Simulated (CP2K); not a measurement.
# C2H8Si (SMILES C[SiH2]C) at PBE0/def2-SVP, part 2 of 2

CP2K 2026.2. Earlier steps stand in the parts before.

## 3. The distorted shape

File molecule.inp:

```
&FORCE_EVAL
    METHOD QUICKSTEP
    &DFT
        BASIS_SET_FILE_NAME ./def2_svp.basis
        POTENTIAL_FILE_NAME POTENTIAL
        CHARGE 0
        MULTIPLICITY 1
        ! Quickstep
        &QS
            METHOD GAPW
            EPS_DEFAULT 1.0E-10
        &END QS
        ! real-space grids
        &MGRID
            CUTOFF 280
            REL_CUTOFF 50
            NGRIDS 4
        &END MGRID
        &POISSON
            PERIODIC NONE
            POISSON_SOLVER MULTIPOLE
        &END POISSON
        ! SCF settings
        &SCF
            SCF_GUESS ATOMIC
            EPS_SCF 1.0E-07
            MAX_SCF 100
            ADDED_MOS 3
            &DIAGONALIZATION
                ALGORITHM STANDARD
            &END DIAGONALIZATION
            &MIXING
                METHOD DIRECT_P_MIXING
                ALPHA 0.4
            &END MIXING
        &END SCF
        &XC
            &XC_FUNCTIONAL
                &HYB_GGA_XC_PBEH
                &END HYB_GGA_XC_PBEH
            &END XC_FUNCTIONAL
            ! exact exchange
            &HF
                FRACTION 0.25
                &SCREENING
                    EPS_SCHWARZ 1.0E-10
                    SCREEN_ON_INITIAL_P F
                &END SCREENING
                &INTERACTION_POTENTIAL
                    POTENTIAL_TYPE COULOMB
                &END INTERACTION_POTENTIAL
                &MEMORY
                    MAX_MEMORY 1050
                &END MEMORY
            &END HF
        &END XC
        &PRINT
            &MOMENTS
                PERIODIC F
                REFERENCE COM
                MAX_MOMENT 1
            &END MOMENTS
            &MO ON
                ENERGIES T
                OCCUPATION_NUMBERS T
                NDIGITS 6
                &EACH
                    QS_SCF 0
                &END EACH
                ADD_LAST NUMERIC
            &END MO
            &LOWDIN ON
            &END LOWDIN
            &HIRSHFELD OFF
            &END HIRSHFELD
        &END PRINT
    &END DFT
    ! atoms, cell and kinds
    &SUBSYS
        &CELL
            ABC [angstrom] 11.1 10.8 10
            PERIODIC NONE
        &END CELL
        &COORD
            C      4.478600     6.055760     4.217550
            Si     5.219600     4.435360     4.791150
            C      6.875400     4.696260     5.624450
            H      3.513000     5.895460     3.732650
            H      5.137100     6.553160     3.500950
            H      4.200135     7.275640     5.735517
            H      5.388900     3.524360     3.622650
            H      4.283700     3.769260     5.742050
            H      7.587000     5.163760     4.939150
            H      7.301400     3.746560     5.956150
            H      6.773600     5.343760     6.499050
        &END COORD
        &KIND C
            BASIS_SET def2-SVP
            POTENTIAL ALL
            LEBEDEV_GRID 194
            RADIAL_GRID 100
        &END KIND
        &KIND Si
            BASIS_SET def2-SVP
            POTENTIAL ALL
            LEBEDEV_GRID 194
            RADIAL_GRID 100
        &END KIND
        &KIND H
            BASIS_SET def2-SVP
            POTENTIAL ALL
            LEBEDEV_GRID 194
            RADIAL_GRID 100
        &END KIND
    &END SUBSYS
&END FORCE_EVAL

&GLOBAL
    PROJECT_NAME molecule
    RUN_TYPE ENERGY
    PRINT_LEVEL MEDIUM
&END GLOBAL
```

On the command line:

```
$ OMP_NUM_THREADS=1 cp2k.psmp molecule.inp > molecule.out
```

The log of the run:

```text
CP2K| version string:                                       CP2K version 2026.2
 CP2K| Input file name                                              molecule.inp

 GLOBAL| Basis set file name                                    ./def2_svp.basis
 GLOBAL| Potential file name                                           POTENTIAL
 GLOBAL| Coordinate file name                                      __STD_INPUT__
 GLOBAL| Method name                                                        CP2K
 GLOBAL| Project name                                                   molecule
 GLOBAL| Run type                                                         ENERGY
 GLOBAL| FFT library                                                       FFTW3
 GLOBAL| Diagonalization library                                       ScaLAPACK
 GLOBAL| Global print level                                               MEDIUM
 GLOBAL| Total number of message passing processes                             1
 GLOBAL| Number of threads for this process                                    1
 GLOBAL| CPU model name                                                  UNKNOWN

 CELL| Volume [angstrom^3]:                                          1198.800000
 CELL| Vector a [angstrom]:      11.100     0.000     0.000   |a| =    11.100000
 CELL| Vector b [angstrom]:       0.000    10.800     0.000   |b| =    10.800000
 CELL| Vector c [angstrom]:       0.000     0.000    10.000   |c| =    10.000000
 CELL| Angle (b,c), alpha [degree]:                                    90.000000
 CELL| Angle (a,c), beta  [degree]:                                    90.000000
 CELL| Angle (a,b), gamma [degree]:                                    90.000000
 CELL| Numerically orthorhombic:                                             YES
 CELL| Periodicity                                                          NONE

 GENERATE|  Preliminary Number of Bonds generated:                             0
 GENERATE|  Achieved consistency in connectivity generation.

 PW_GRID| Information for grid number                                          1
 PW_GRID| Cutoff [a.u.]                                                     25.8
 PW_GRID| spherical cutoff:                                                   NO
 PW_GRID|   Bounds   1              0      49                Points:          50
 PW_GRID|   Bounds   2              0      49                Points:          50
 PW_GRID|   Bounds   3              0      49                Points:          50
 PW_GRID| Volume element (a.u.^3)  0.6472E-01     Volume (a.u.^3)      8089.9035
 PW_GRID| Grid span                                                    HALFSPACE

 DFT| Spin restricted Kohn-Sham (RKS) calculation                            RKS
 DFT| Multiplicity                                                             1
 DFT| Number of spin states                                                    1
 DFT| Charge                                                                   0
 DFT| Self-interaction correction (SIC)                                       NO
 DFT| Cutoffs: density                                              1.000000E-10
 DFT|          gradient                                             1.000000E-10
 DFT|          tau                                                  1.000000E-10
 DFT|          cutoff_smoothing_range                               0.000000E+00
 DFT| XC density smoothing                                                  NONE
 DFT| XC derivatives                                                          PW

 FUNCTIONAL| HYB_GGA_XC_PBEH:
 FUNCTIONAL| {scale=1.000, spin-unpolarized}

[... 240 lines left out ...]
                  Iteration          Convergence                     Energy [au]
[... 7 lines left out ...]
 Energy components [Hartree]           Total Energy ::          -37.374697185822
                                        Band Energy ::          -21.188166632055
                                     Kinetic Energy ::           37.469987068269
                                   Potential Energy ::          -74.844684254091
[... 1 line left out ...]
                                        Core Energy ::          -50.314682468041
                                          XC Energy ::           -4.751915198726
                                     Coulomb Energy ::           17.691900480945
[... 21 lines left out ...]
                  Iteration          Convergence                     Energy [au]
[... 7 lines left out ...]
 Energy components [Hartree]           Total Energy ::         -288.079255598583
                                        Band Energy ::         -162.487342610953
                                     Kinetic Energy ::          288.265130951955
                                   Potential Energy ::         -576.344386550538
[... 1 line left out ...]
                                        Core Energy ::         -400.378476850903
                                          XC Energy ::          -19.582999767150
                                     Coulomb Energy ::          131.882221019470
[... 22 lines left out ...]
                  Iteration          Convergence                     Energy [au]
[... 5 lines left out ...]
 Energy components [Hartree]           Total Energy ::           -0.443689868196
                                        Band Energy ::           -0.225449696555
                                     Kinetic Energy ::            0.430549218220
                                   Potential Energy ::           -0.874239086416
[... 1 line left out ...]
                                        Core Energy ::           -0.496535109215
                                          XC Energy ::           -0.237384317325
                                     Coulomb Energy ::            0.290229558343
[... 19 lines left out ...]
  Step     Update method      Time    Convergence         Total energy    Change
[... 1 line left out ...]
  Decoupling Energy:                                               0.0000075610
[... 2 lines left out ...]
  Decoupling Energy:                                               0.0000320800
[... 1 line left out ...]
  Decoupling Energy:                                               0.0000030140
[... 1 line left out ...]
  Decoupling Energy:                                               0.0000028312
[... 1 line left out ...]
  Decoupling Energy:                                               0.0000070048
[... 1 line left out ...]
  Decoupling Energy:                                               0.0000089441
     6 DIIS/Diag.  0.18E-02    1.8     0.04958234      -370.0272074204  1.76E-03
  Decoupling Energy:                                               0.0000126058
     7 DIIS/Diag.  0.78E-03    1.8     0.00043482      -370.0270715356  1.36E-04
  Decoupling Energy:                                               0.0000128847
     8 DIIS/Diag.  0.64E-03    1.8     0.00125760      -370.0270725932 -1.06E-06
  Decoupling Energy:                                               0.0000123589
     9 DIIS/Diag.  0.13E-02    1.8     0.00066316      -370.0270723636  2.30E-07
  Decoupling Energy:                                               0.0000129129
    10 DIIS/Diag.  0.40E-04    1.8     0.00002252      -370.0270736468 -1.28E-06
  Decoupling Energy:                                               0.0000128911
    11 DIIS/Diag.  0.15E-04    1.8     0.00000691      -370.0270736485 -1.71E-09
  Decoupling Energy:                                               0.0000128962
    12 DIIS/Diag.  0.15E-05    1.8     0.00000216      -370.0270736487 -1.87E-10
  Decoupling Energy:                                               0.0000128966
    13 DIIS/Diag.  0.33E-06    1.8     0.00000087      -370.0270736487 -4.04E-12
  Decoupling Energy:                                               0.0000128964
    14 DIIS/Diag.  0.13E-06    1.8     0.00000008      -370.0270736487 -3.98E-13

  *** SCF run converged in    14 steps ***

  Electronic density on regular grids:        -23.8566981908       10.1433018092
  Core density on regular grids:               34.0000000000        0.0000000000
  Hard and soft densities (Lebedev):          -55.5070465704      -45.3637450981
  Total Rho_soft + Rho1_hard - Rho1_soft      -33.9999996632
  Total charge density (r-space):               0.0000003368
  Total Rho_soft + Rho0_soft (g-space):         0.0000002548

  Overlap energy of the core charge distribution:               0.00000415794994
  Self energy of the core charge distribution:               -195.16969215378512
  Core Hamiltonian energy:                                   -172.71565193599687
  Hartree energy:                                              54.30926189548737
  Exchange-correlation energy:                                 -8.23727174558648
  Hartree-Fock Exchange energy:                                -8.33649137588844

  GAPW| Exc from hard and soft atomic rho1:                   -17.76465490848696
  GAPW| local Eh = 1 center integrals:                        -22.11257758236621

  Total energy:                                              -370.02707364867274

 MO| EIGENVALUES AND OCCUPATION NUMBERS
 MO|
 MO|  Index      Eigenvalue [a.u.]        Eigenvalue [eV]             Occupation
 MO|      1             -66.229609           -1802.199324               2.000000
 MO|      2             -10.272400            -279.526210               2.000000
 MO|      3             -10.217975            -278.045234               2.000000
[... 16 lines of this table left out ...]
 MO|     20               0.069053               1.879031               0.000000
 MO| Sum:                                                              34.000000
 MO| E(Fermi):           -0.293505 a.u.         -7.986673 eV
 MO| Band gap:            0.223942 a.u.          6.093759 eV

 !-----------------------------------------------------------------------------!
                     Mulliken Population Analysis

 #  Atom  Element  Kind  Atomic population                           Net charge
       1     C        1          6.346815                             -0.346815
       2     Si       2         13.564303                              0.435697
       3     C        1          6.345372                             -0.345372
[... 7 lines of this table left out ...]
      11     H        3          0.921904                              0.078096
 # Total charge                             34.000000                  0.000000

 !-----------------------------------------------------------------------------!

 LOWDIN POPULATION ANALYSIS

 #  Atom  Element  Kind  Atomic population                           Net charge
       1     C        1          6.234341                             -0.234341
       2     Si       2         13.506247                              0.493753
       3     C        1          6.268053                             -0.268053
[... 7 lines of this table left out ...]
      11     H        3          0.957087                              0.042913
 # Total charge                             34.000000                  0.000000

 ELECTRIC/MAGNETIC MOMENTS
  Reference Point [Bohr]             10.28554788      9.27451921      9.19620815
  Charges
    Electronic=    -34.00000000    Core=    34.00000000    Total=    -0.00000000
  Dipoles are based on the traditional operator.
  Dipole moment [Debye]
    X=  0.5557437E+00 Y=  0.2915017E-01 Z= -0.4829490E+00  Total=      0.7368450

 ENERGY| Total FORCE_EVAL ( QS ) energy [hartree]           -370.027073648672740

 MEMORY| Estimated peak process memory [MiB]                                 766

 -------------------------------------------------------------------------------
 ----                             MULTIGRID INFO                            ----
 -------------------------------------------------------------------------------
 count for grid        1:           4773          cutoff [a.u.]          140.00
 count for grid        2:           1051          cutoff [a.u.]           46.67
 count for grid        3:            627          cutoff [a.u.]           15.56
 count for grid        4:             60          cutoff [a.u.]            5.19
 total gridlevel count  :           6511

 -------------------------------------------------------------------------------
 -                                                                             -
 -                                T I M I N G                                  -
 -                                                                             -
 -------------------------------------------------------------------------------
 SUBROUTINE                       CALLS  ASD         SELF TIME        TOTAL TIME
                                MAXIMUM       AVERAGE  MAXIMUM  AVERAGE  MAXIMUM
 CP2K                                 1  1.0    0.034    0.034   28.147   28.147
 qs_energies                          1  2.0    0.000    0.000   27.739   27.739
 scf_env_do_scf                       1  3.0    0.000    0.000   27.504   27.504
 scf_env_do_scf_inner_loop           14  4.0    0.001    0.001   27.504   27.504
 qs_ks_update_qs_env                 14  5.0    0.000    0.000   25.544   25.544
 rebuild_ks_matrix                   14  6.0    0.000    0.000   25.543   25.543
 qs_ks_build_kohn_sham_matrix        14  7.0    0.002    0.002   25.543   25.543
 qs_vxc_create                       14  8.0    0.000    0.000   12.770   12.770
 xc_vxc_pw_create                    14  9.0    0.104    0.104   12.770   12.770
 xc_functional_eval                 322 10.0    0.002    0.002   10.293   10.293
 libxc_lda_eval                     322 11.0   10.287   10.287   10.291   10.291
 xc_rho_set_and_dset_create          14 10.0    0.071    0.071    9.583    9.583
 fft_wrap_pw1pw2                    257 10.3    0.004    0.004    7.961    7.961
 fft_wrap_pw1pw2_140                170 11.7    0.067    0.067    7.721    7.721
 hfx_ks_matrix                       14  8.0    0.000    0.000    4.667    4.667
 -------------------------------------------------------------------------------

 -------------------------------------------------------------------------------
```

It took 29 s on 1 thread of Arm Neoverse V1, shared host; peak memory 0.75 GiB.

## 4. Results

This closing draws on all 2 parts.

Level: PBE0/def2-SVP.

| quantity | value |
| --- | --- |
| first shape: total energy | -370.15445 Eh |
| first shape: dipole moment | 0.81 D |
| first shape: HOMO energy | -8.82 eV |
| first shape: LUMO energy | 1.63 eV |
| first shape: HOMO–LUMO gap | 10.44 eV |
| distorted shape: total energy | -370.02707 Eh |
| distorted shape: dipole moment | 0.74 D |
| distorted shape: HOMO energy | -7.99 eV |
| distorted shape: LUMO energy | -1.89 eV |
| distorted shape: HOMO–LUMO gap | 6.09 eV |
| energy change with the C1–H6 bond stretched from 1.093 to 1.967 Å | 3.466 eV |

What this shows: With the C1–H6 bond stretched from 1.093 to 1.967 Å the energy rises by 3.47 eV (80 kcal/mol). The first shape isn't relaxed at this level, so the change isn't measured from a minimum. A restricted reference can't describe the breaking bond well at this length. The measured dipole moment is 0.75 D (NIST CCCBDB); the computed value is 0.06 D (9 %) too high.
